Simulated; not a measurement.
Task: Fe (bcc (W type), space group No. 229) is relaxed with the unnamed program at the PBE level (PAW). What lattice parameters of the conventional cell result?

Result: a = 2.831 Å.

Measured, for comparison: a (Å) 2.853 [static lattice; 0 K; as given in Daniel Mejia-Rodriguez, S. B. Trickey, Physical review. B. (2018), arXiv:1807.09216] against 2.831. The calculation is for a static lattice.

Space group Im-3m (bcc (W type)). The cell was relaxed with PBE under the symmetry of its start. The final state is ferromagnetic, chosen from 3 collinear starts compared on coarse meshes (ties went to the first, and starts can fall back to one state), not a proven ground state. Textbook magnetic order: ferromagnetic.

Potentials: the earlier of the program's two PAW sets.
